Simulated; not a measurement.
# CH2Al (doublet): PBE, r2SCAN, PBE0, B3LYP, wB97M-V, B2PLYP, RPA-PBE over vertical spin and charge gaps, cc-pVDZ

How well do these functionals follow the top wave-function level for CH2Al (doublet) over vertical spin and charge gaps?

Method: cc-pVDZ, all electrons in the functionals, frozen cores in the correlation of double hybrids and RPA; program: unnamed code, Gaussian basis.

Plan: PBE, r2SCAN, PBE0, B3LYP, wB97M-V, B2PLYP, RPA-PBE, at charge 0, doublet; charge 0, quartet; charge 1, singlet; charge 1, triplet.

9 further runs of the same task are left out: 4 for a known fault of the program, 5 set aside as unsound or not needed.

### Step 1. What is computed

The geometry is a PBE0/def2-TZVP stationary point (not a proven minimum).

4 atoms, charge 0, spin multiplicity 2.

Atoms are counted from 1 here; the program's logs count them from 0.

Bond lengths: Al1–C2 1.970 Å, Al1–H3 1.584 Å, Al1–H4 1.584 Å. Angles: C2–Al1–H3 117.4°, C2–Al1–H4 117.4°, H3–Al1–H4 125.1°.

No dispersion term is added; wB97M-V holds VV10 nonlocal correlation. B3LYP takes the VWN-RPA correlation.

The geometry shown and the zero of energy belong to the point charge 0, doublet. The yardstick, RCCSDTQ, and other wave-function levels (R restricted, U unrestricted, valence and pair active spaces) come from earlier runs.

### Step 2. PBE, charge 0, doublet

in.yaml

```yaml
crystal:
  periodic: [false, false, false]
  atoms:
    - {symbol: Al, position_ang: [0.000000, 0.000000, 0.541126]}
    - {symbol: C, position_ang: [0.000000, 0.000000, -1.428933]}
    - {symbol: H, position_ang: [0.000000, 1.405499, 1.270943]}
    - {symbol: H, position_ang: [0.000000, -1.405499, 1.270943]}
basis:
  gaussian: {orbitals: cc-pVDZ}
magnetization: {spin_polarized: true, initial_magnetization: 1}
hamiltonian: {xc: {name: PBE}}
output: {orbitals: {seedname: orbitals}}
```

On the command line:

```bash
$ dft run in.yaml --threads 1 --pin off --events-out ev --progress --plain --max-ram 4096MiB --backend cpu
```

The log of the run, shortened:

```text
Functional definition: PBE
  name "PBE"
  cite "Perdew, Burke & Ernzerhof, Phys. Rev. Lett. 77, 3865 (1996) doi:10.1103/PhysRevLett.77.3865"
  parent pbe
[...]
549 factors; their error is unknown
[...]
mean field -7654.67274085 eV, -281.3040347028 hartree, gradient 8.1e-6 eV, S^2 1.462494; 21 other end points of the search recorded, 0 dependent functions left out
reference -7654.67277817 eV, -281.3040360740 hartree; 11, 10 occupied and 31, 32 virtual orbitals, 549 factors
Total energy: -7654.67277817 eV, -281.3040360740 hartree
```

Wall time 8.5 s (1 thread of AMD EPYC 7R13, shared host).

From the report: ⟨S²⟩ of the determinant 1.462 (pure doublet: 0.75). The determinant is far from a pure spin state, so its energy mixes those of several spin states (harmless only where they are near-degenerate, as at dissociation).

### Step 3. PBE, charge 0, quartet

in.yaml: that of step 2 with these lines changed.

```diff
@@ -9,3 +9,3 @@
   gaussian: {orbitals: cc-pVDZ}
-magnetization: {spin_polarized: true, initial_magnetization: 1}
+magnetization: {spin_polarized: true, initial_magnetization: 3}
 hamiltonian: {xc: {name: PBE}}
```

The command is unchanged.

The log of the run, shortened:

```text
Functional definition: PBE
  name "PBE"
  cite "Perdew, Burke & Ernzerhof, Phys. Rev. Lett. 77, 3865 (1996) doi:10.1103/PhysRevLett.77.3865"
  parent pbe
[...]
549 factors; their error is unknown
[...]
mean field -7655.04352976 eV, -281.3176609439 hartree, gradient 8.5e-5 eV, S^2 3.751779; 0 other end points of the search recorded, 0 dependent functions left out
reference -7655.04356793 eV, -281.3176623467 hartree; 12, 9 occupied and 30, 33 virtual orbitals, 549 factors
Total energy: -7655.04356793 eV, -281.3176623467 hartree
```

Run time: 0.85 s. Hardware: 1 thread of AMD EPYC 7R13, shared host.

From the report: ⟨S²⟩ of the determinant 3.752 (pure quartet: 3.75).

From charge 0, doublet: -0.371 eV.

### Step 4. PBE, charge 1, singlet

in.yaml: that of step 3 with these lines changed.

```diff
@@ -9,3 +9,4 @@
   gaussian: {orbitals: cc-pVDZ}
-magnetization: {spin_polarized: true, initial_magnetization: 3}
+total_charge: 1
+magnetization: {spin_polarized: true, initial_magnetization: 0}
 hamiltonian: {xc: {name: PBE}}
```

Same command.

The log of the run, shortened:

```text
Functional definition: PBE
  name "PBE"
  cite "Perdew, Burke & Ernzerhof, Phys. Rev. Lett. 77, 3865 (1996) doi:10.1103/PhysRevLett.77.3865"
  parent pbe
[...]
549 factors; their error is unknown
[...]
mean field -7645.36267008 eV, -280.9618959125 hartree, gradient 1.3e-5 eV, S^2 0.909257; 21 other end points of the search recorded, 0 dependent functions left out
reference -7645.36270788 eV, -280.9618973018 hartree; 10, 10 occupied and 32, 32 virtual orbitals, 549 factors
Total energy: -7645.36270788 eV, -280.9618973018 hartree
```

Run time: 9.5 s. Hardware: 1 thread of AMD EPYC 7R13, shared host.

From the report: ⟨S²⟩ of the determinant 0.909 (pure singlet: 0.00). The determinant is far from a pure spin state, so its energy mixes those of several spin states (harmless only where they are near-degenerate, as at dissociation).

From charge 0, doublet: +9.310 eV.

### Step 5. PBE, charge 1, triplet

in.yaml: that of step 4 with these lines changed.

```diff
@@ -10,3 +10,3 @@
 total_charge: 1
-magnetization: {spin_polarized: true, initial_magnetization: 0}
+magnetization: {spin_polarized: true, initial_magnetization: 2}
 hamiltonian: {xc: {name: PBE}}
```

Same command.

The log of the run, shortened:

```text
Functional definition: PBE
  name "PBE"
  cite "Perdew, Burke & Ernzerhof, Phys. Rev. Lett. 77, 3865 (1996) doi:10.1103/PhysRevLett.77.3865"
  parent pbe
[...]
549 factors; their error is unknown
[...]
mean field -7645.67888916 eV, -280.9735167494 hartree, gradient 5.7e-6 eV, S^2 2.102222; 7 other end points of the search recorded, 0 dependent functions left out
reference -7645.67892770 eV, -280.9735181658 hartree; 11, 9 occupied and 31, 33 virtual orbitals, 549 factors
Total energy: -7645.67892770 eV, -280.9735181658 hartree
```

It took 2.4 s on 1 thread of AMD EPYC 7R13, shared host.

From the report: ⟨S²⟩ of the determinant 2.102 (pure triplet: 2.00).

From charge 0, doublet: +8.994 eV.

### Step 6. r2SCAN, charge 0, doublet

in.yaml: that of step 5 with these lines changed.

```diff
@@ -9,5 +9,3 @@
   gaussian: {orbitals: cc-pVDZ}
-total_charge: 1
-magnetization: {spin_polarized: true, initial_magnetization: 2}
-hamiltonian: {xc: {name: PBE}}
-output: {orbitals: {seedname: orbitals}}
+magnetization: {spin_polarized: true, initial_magnetization: 1}
+hamiltonian: {xc: {name: r2SCAN}}
```

Same command.

The log of the run, shortened:

```text
Functional definition: r2SCAN
  name "r2SCAN"
  cite "Furness, Kaplan, Ning, Perdew & Sun, J. Phys. Chem. Lett. 11, 8208 (2020) doi:10.1021/acs.jpclett.0c02405"
  cite "Furness, Kaplan, Ning, Perdew & Sun, J. Phys. Chem. Lett. 11, 9248 (2020) doi:10.1021/acs.jpclett.0c03077"
  parent r2scan
[...]
549 factors; their error is unknown
[...]
mean field -7658.76546168 eV, -281.4544394190 hartree, gradient 5.5e-6 eV, S^2 1.551094; 18 other end points of the search recorded, 0 dependent functions left out
reference -7658.76547553 eV, -281.4544399281 hartree; 11, 10 occupied and 31, 32 virtual orbitals, 549 factors
Total energy: -7658.76547553 eV, -281.4544399281 hartree
```

Run time: 23 s. Hardware: 1 thread of AMD EPYC 7R13, shared host.

From the report: ⟨S²⟩ of the determinant 1.551 (pure doublet: 0.75). The determinant is far from a pure spin state, so its energy mixes those of several spin states (harmless only where they are near-degenerate, as at dissociation).

### Step 7. r2SCAN, charge 0, quartet

in.yaml: that of step 6 with these lines changed.

```diff
@@ -9,3 +9,3 @@
   gaussian: {orbitals: cc-pVDZ}
-magnetization: {spin_polarized: true, initial_magnetization: 1}
+magnetization: {spin_polarized: true, initial_magnetization: 3}
 hamiltonian: {xc: {name: r2SCAN}}
```

The command is unchanged.

The log of the run, shortened:

```text
Functional definition: r2SCAN
  name "r2SCAN"
  cite "Furness, Kaplan, Ning, Perdew & Sun, J. Phys. Chem. Lett. 11, 8208 (2020) doi:10.1021/acs.jpclett.0c02405"
  cite "Furness, Kaplan, Ning, Perdew & Sun, J. Phys. Chem. Lett. 11, 9248 (2020) doi:10.1021/acs.jpclett.0c03077"
  parent r2scan
[...]
549 factors; their error is unknown
[...]
mean field -7659.27432531 eV, -281.4731398124 hartree, gradient 1.8e-5 eV, S^2 3.753489; 0 other end points of the search recorded, 0 dependent functions left out
reference -7659.27433926 eV, -281.4731403251 hartree; 12, 9 occupied and 30, 33 virtual orbitals, 549 factors
Total energy: -7659.27433926 eV, -281.4731403251 hartree
```

It took 1.9 s on 1 thread of AMD EPYC 7R13, shared host.

From the report: ⟨S²⟩ of the determinant 3.753 (pure quartet: 3.75).

From charge 0, doublet: -0.509 eV.

### Step 8. r2SCAN, charge 1, singlet

in.yaml: that of step 7 with these lines changed.

```diff
@@ -9,3 +9,5 @@
   gaussian: {orbitals: cc-pVDZ}
-magnetization: {spin_polarized: true, initial_magnetization: 3}
+total_charge: 1
+magnetization: {spin_polarized: true, initial_magnetization: 0}
 hamiltonian: {xc: {name: r2SCAN}}
+output: {forces: true}
```

Same command.

The log of the run:

```text
Functional definition: r2SCAN
  name "r2SCAN"
  cite "Furness, Kaplan, Ning, Perdew & Sun, J. Phys. Chem. Lett. 11, 8208 (2020) doi:10.1021/acs.jpclett.0c02405"
  cite "Furness, Kaplan, Ning, Perdew & Sun, J. Phys. Chem. Lett. 11, 9248 (2020) doi:10.1021/acs.jpclett.0c03077"
  parent r2scan
  parameter k0 = 0.174
  parameter k1 = 0.065
  parameter a1 = 4.9479
  exchange = r2scan_x(k0 = k0, k1 = k1, a1 = a1)
  correlation = r2scan_c
549 factors; their error is unknown
mean field evaluation 1: about -7647.5546 eV, gradient 1.0e1 eV
mean field evaluation 2: about -7647.2259 eV, gradient 1.1e1 eV
mean field evaluation 4: about -7648.2239 eV, gradient 2.6e0 eV
mean field evaluation 8: about -7648.2691 eV, gradient 4.5e-2 eV
mean field evaluation 16: about -7648.4908 eV, gradient 1.4e0 eV
mean field evaluation 32: about -7649.2226 eV, gradient 1.6e-7 eV
mean field evaluation 64: about -7649.0632 eV, gradient 3.6e-5 eV
mean field evaluation 96: about -7649.0631 eV, gradient 4.8e-2 eV
mean field evaluation 128: about -7649.2025 eV, gradient 6.8e-1 eV
mean field evaluation 160: about -7649.1991 eV, gradient 7.4e-1 eV
mean field -7649.22261185 eV, -281.1037461563 hartree, gradient 1.9e-7 eV, S^2 0.931334; 16 other end points of the search recorded, 0 dependent functions left out
the calculation of the forces begins
reference -7649.22262499 eV, -281.1037466391 hartree; 10, 10 occupied and 32, 32 virtual orbitals, 549 factors
Total energy: -7649.22262499 eV, -281.1037466391 hartree
Atom 0 at     0.000000     0.000000     0.541126 Å, force     0.000000    -0.000000     1.825371 eV/Å
Atom 1 at     0.000000     0.000000    -1.428933 Å, force    -0.000000    -0.000000    -1.147867 eV/Å
Atom 2 at     0.000000     1.405499     1.270943 Å, force    -0.000000     0.270161    -0.338752 eV/Å
Atom 3 at     0.000000    -1.405499     1.270943 Å, force    -0.000000    -0.270161    -0.338752 eV/Å
Dipole moment:     0.000000    -0.000000    -0.100094 e Å
```

It took 22 s on 1 thread of AMD EPYC 7R13, shared host.

From the report: ⟨S²⟩ of the determinant 0.931 (pure singlet: 0.00). The determinant is far from a pure spin state, so its energy mixes those of several spin states (harmless only where they are near-degenerate, as at dissociation).

From charge 0, doublet: +9.543 eV.

### Step 9. r2SCAN, charge 1, triplet

in.yaml: that of step 8 with these lines changed.

```diff
@@ -10,4 +10,3 @@
 total_charge: 1
-magnetization: {spin_polarized: true, initial_magnetization: 0}
+magnetization: {spin_polarized: true, initial_magnetization: 2}
 hamiltonian: {xc: {name: r2SCAN}}
-output: {forces: true}
```

Launched as before.

The log of the run, shortened:

```text
Functional definition: r2SCAN
  name "r2SCAN"
  cite "Furness, Kaplan, Ning, Perdew & Sun, J. Phys. Chem. Lett. 11, 8208 (2020) doi:10.1021/acs.jpclett.0c02405"
  cite "Furness, Kaplan, Ning, Perdew & Sun, J. Phys. Chem. Lett. 11, 9248 (2020) doi:10.1021/acs.jpclett.0c03077"
  parent r2scan
[...]
549 factors; their error is unknown
[...]
mean field -7649.66972565 eV, -281.1201772854 hartree, gradient 1.5e-5 eV, S^2 2.115594; 6 other end points of the search recorded, 0 dependent functions left out
reference -7649.66973896 eV, -281.1201777743 hartree; 11, 9 occupied and 31, 33 virtual orbitals, 549 factors
Total energy: -7649.66973896 eV, -281.1201777743 hartree
```

It took 4.5 s on 1 thread of AMD EPYC 7R13, shared host.

From the report: ⟨S²⟩ of the determinant 2.116 (pure triplet: 2.00).

From charge 0, doublet: +9.096 eV.

### Step 10. PBE0, charge 0, doublet

in.yaml: that of step 9 with these lines changed.

```diff
@@ -9,4 +9,4 @@
   gaussian: {orbitals: cc-pVDZ}
-total_charge: 1
-magnetization: {spin_polarized: true, initial_magnetization: 2}
-hamiltonian: {xc: {name: r2SCAN}}
+magnetization: {spin_polarized: true, initial_magnetization: 1}
+hamiltonian: {xc: {name: PBE0}}
+output: {orbitals: {seedname: orbitals}}
```

The command is unchanged.

The log of the run, shortened:

```text
Functional definition: PBE0
  name "PBE0"
  cite "Adamo & Barone, J. Chem. Phys. 110, 6158 (1999) doi:10.1063/1.478522"
  cite "Perdew, Burke & Ernzerhof, Phys. Rev. Lett. 77, 3865 (1996) doi:10.1103/PhysRevLett.77.3865"
  parent pbe
[...]
399 factors; integrals over basis functions are off by at most 9.0e-4 eV
[...]
mean field -7655.58379993 eV, -281.3375155064 hartree, gradient 3.8e-6 eV, S^2 1.484853; 8 other end points of the search recorded, 0 dependent functions left out
reference -7655.58382748 eV, -281.3375165189 hartree; 11, 10 occupied and 31, 32 virtual orbitals, 399 factors
Total energy: -7655.58382748 eV, -281.3375165189 hartree
```

Run time: 4.1 s. Hardware: 1 thread of AMD EPYC 7R13, shared host.

From the report: ⟨S²⟩ of the determinant 1.485 (pure doublet: 0.75). The determinant is far from a pure spin state, so its energy mixes those of several spin states (harmless only where they are near-degenerate, as at dissociation).

Orbitals, density, ELF and potential are computed afterwards from the orbital file.

Frontier orbitals at PBE0/cc-pVDZ (alpha spin), with the share of their density that lies nearest to each atom:

| orbital | energy (eV) | lies on |
| --- | --- | --- |
| HOMO | -7.26 | C2 87 %; Al1 11 % |
| LUMO | -2.99 | C2 84 %; H3 8 %; Al1 7 % |

ELF in a plane through or near 4 of the atoms.

Ten even steps from '0' (0.00) to '9' (1.00):
```
0000000000000000000000000000
0000000000000000000000000000
0000000000000013331000000000
0000000000000389998510000000
0000000000002799999972000000
0000000000002799999995000000
0000112110012799999997000000
0002456543333589999995000000
0025788756752113699752000000
0047898314951785023200000000
0047898314951785023200000000
0035788756751113699752000000
0012566543322589999996000000
0000122211002799999997000000
0000000000002799999995000000
0000000000002799999972000000
0000000000001489998510000000
0000000000000013331000000000
0000000000000000000000000000
0000000000000000000000000000
```
The map spans 8.9 Å across and 8.0 Å up, centred on the molecule. Atoms in the plane (x, y in Å): Al1 (0.1, 0.0), C2 (-1.8, 0.0), H3 (0.9, 1.4), H4 (0.9, -1.4).

log10 of the density (e/Å³) in the same plane.

Ten even steps from ' ' (-4.0) to '@' (1.3):
```
                                                        
                          ............                  
                    ......::::::::::::::....            
                ......::::----======----::..            
          ....::::::::----====++++++====--::..          
      ..::::::----------====++******++==----....        
    ..::----============++++**######**++==--::..        
  ..::--====++++++++++++++****######**++==--::..        
  ::--==++++**######********####****++++==--::..        
..::--==++**##%%%%%%##**##%%@@%%****++====--::..        
..::--==++**##%%%%%%##**##%%@@%%****++====--::..        
  ::--==++++**######********####****++++==--::..        
  ..::--====++++++++++++++****######**++==--::..        
    ..::----============++++**######**++==--::..        
      ..::::------------====++******++==----....        
        ....::::::::::----==++++++++====--::..          
                ......::::----======----::..            
                    ......::::::::::::::....            
                          ............                  
                                                        
```
The map spans 8.9 Å across and 8.0 Å up, centred on the molecule. Atoms in the plane (x, y in Å): Al1 (0.1, 0.0), C2 (-1.8, 0.0), H3 (0.9, 1.4), H4 (0.9, -1.4).

On the surface of density 0.002 e/bohr³ the electrostatic potential runs from -0.97 V near C2 to 3.06 V near Al1.

The spin density lies nearest to C2 84 %; Al1 8 %.

### Step 11. PBE0, charge 0, quartet

in.yaml: that of step 10 with these lines changed.

```diff
@@ -9,3 +9,3 @@
   gaussian: {orbitals: cc-pVDZ}
-magnetization: {spin_polarized: true, initial_magnetization: 1}
+magnetization: {spin_polarized: true, initial_magnetization: 3}
 hamiltonian: {xc: {name: PBE0}}
```

Launched as before.

The log of the run, shortened:

```text
Functional definition: PBE0
  name "PBE0"
  cite "Adamo & Barone, J. Chem. Phys. 110, 6158 (1999) doi:10.1063/1.478522"
  cite "Perdew, Burke & Ernzerhof, Phys. Rev. Lett. 77, 3865 (1996) doi:10.1103/PhysRevLett.77.3865"
  parent pbe
[...]
399 factors; integrals over basis functions are off by at most 9.0e-4 eV
[...]
mean field -7656.02355999 eV, -281.3536763905 hartree, gradient 3.4e-5 eV, S^2 3.751955; 0 other end points of the search recorded, 0 dependent functions left out
reference -7656.02358809 eV, -281.3536774232 hartree; 12, 9 occupied and 30, 33 virtual orbitals, 399 factors
Total energy: -7656.02358809 eV, -281.3536774232 hartree
```

Wall time 1 s (1 thread of AMD EPYC 7R13, shared host).

From the report: ⟨S²⟩ of the determinant 3.752 (pure quartet: 3.75).

From charge 0, doublet: -0.440 eV.

### Step 12. PBE0, charge 1, singlet

in.yaml: that of step 11 with these lines changed.

```diff
@@ -9,4 +9,5 @@
   gaussian: {orbitals: cc-pVDZ}
-magnetization: {spin_polarized: true, initial_magnetization: 3}
+total_charge: 1
+magnetization: {spin_polarized: true, initial_magnetization: 0}
 hamiltonian: {xc: {name: PBE0}}
-output: {orbitals: {seedname: orbitals}}
+output: {forces: true, orbitals: {seedname: orbitals}}
```

The command is unchanged.

The log of the run:

```text
Functional definition: PBE0
  name "PBE0"
  cite "Adamo & Barone, J. Chem. Phys. 110, 6158 (1999) doi:10.1063/1.478522"
  cite "Perdew, Burke & Ernzerhof, Phys. Rev. Lett. 77, 3865 (1996) doi:10.1103/PhysRevLett.77.3865"
  parent pbe
  parameter a = 0.25
  parameter kappa = 0.804
  parameter beta = 0.06672455060314922
  exchange = (1 - a)*pbe_x(kappa = kappa, mu = beta*pi^2/3) + a*exact_x
  correlation = pbe_c(beta = beta)
399 factors; integrals over basis functions are off by at most 9.0e-4 eV
mean field evaluation 1: about -7644.7999 eV, gradient 8.1e0 eV
mean field evaluation 2: about -7645.0567 eV, gradient 5.0e0 eV
mean field evaluation 4: about -7645.2595 eV, gradient 4.0e-1 eV
mean field evaluation 8: about -7645.2962 eV, gradient 5.9e-3 eV
mean field evaluation 16: about -7645.4825 eV, gradient 1.2e0 eV
mean field evaluation 32: about -7645.7074 eV, gradient 9.6e-1 eV
mean field evaluation 64: about -7646.0693 eV, gradient 7.1e-6 eV
mean field -7646.06933295 eV, -280.9878652940 hartree, gradient 7.1e-6 eV, S^2 0.911092; 7 other end points of the search recorded, 0 dependent functions left out
the calculation of the forces begins
reference -7646.06936124 eV, -280.9878663336 hartree; 10, 10 occupied and 32, 32 virtual orbitals, 399 factors
Total energy: -7646.06936124 eV, -280.9878663336 hartree
Atom 0 at     0.000000     0.000000     0.541126 Å, force    -0.000004     0.000000     2.294441 eV/Å
Atom 1 at     0.000000     0.000000    -1.428933 Å, force     0.000002     0.000000    -1.460601 eV/Å
Atom 2 at     0.000000     1.405499     1.270943 Å, force     0.000001     0.275406    -0.416920 eV/Å
Atom 3 at     0.000000    -1.405499     1.270943 Å, force     0.000001    -0.275406    -0.416920 eV/Å
Dipole moment:    -0.000000    -0.000000    -0.175802 e Å
```

It took 3.4 s on 1 thread of AMD EPYC 7R13, shared host.

From the report: ⟨S²⟩ of the determinant 0.911 (pure singlet: 0.00). The determinant is far from a pure spin state, so its energy mixes those of several spin states (harmless only where they are near-degenerate, as at dissociation).

From charge 0, doublet: +9.514 eV.

The fields below are evaluated on a grid from the run's orbitals.

Frontier orbitals at PBE0/cc-pVDZ (alpha spin), with the share of their density that lies nearest to each atom:

| orbital | energy (eV) | lies on |
| --- | --- | --- |
| HOMO-1 | -15.77 | C2 66 %; H3, H4 about 12 % each; Al1 10 % |
| HOMO | -15.26 | H3, H4 about 38 % each; Al1 13 %; C2 10 % |
| LUMO | -11.62 | C2 84 %; H3, H4 about 7 % each |

ELF in a plane through or near 4 of the atoms.

Values, 10 rows by 14 columns:
```
0.00 0.00 0.00 0.00 0.00 0.00 0.00 0.00 0.00 0.00 0.00 0.00 0.00 0.00
0.00 0.00 0.00 0.00 0.00 0.00 0.00 0.08 0.16 0.03 0.00 0.00 0.00 0.00
0.00 0.00 0.00 0.00 0.00 0.03 0.52 1.00 1.00 0.99 0.54 0.00 0.00 0.00
0.00 0.00 0.05 0.10 0.06 0.11 0.59 1.00 1.00 1.00 0.94 0.01 0.00 0.00
0.00 0.18 0.76 0.85 0.42 0.80 0.20 0.20 0.67 0.90 0.41 0.00 0.00 0.00
0.00 0.33 0.90 0.90 0.13 0.95 0.14 0.83 0.08 0.38 0.07 0.00 0.00 0.00
0.00 0.04 0.36 0.50 0.26 0.39 0.49 0.94 1.00 1.00 0.87 0.01 0.00 0.00
0.00 0.00 0.00 0.01 0.01 0.05 0.59 1.00 1.00 1.00 0.83 0.00 0.00 0.00
0.00 0.00 0.00 0.00 0.00 0.00 0.12 0.78 0.93 0.61 0.05 0.00 0.00 0.00
0.00 0.00 0.00 0.00 0.00 0.00 0.00 0.00 0.00 0.00 0.00 0.00 0.00 0.00
```
The map spans 8.9 Å across and 8.0 Å up, centred on the molecule. Atoms in the plane (x, y in Å): Al1 (0.1, 0.0), C2 (-1.8, 0.0), H3 (0.9, 1.4), H4 (0.9, -1.4).

On the surface of density 0.002 e/bohr³ the electrostatic potential runs from 4.86 to 9.67 V.

The spin density lies nearest to C2 90 % (both signs); Al1 8 % (both signs).

(Part 1 of 3 ends here.)
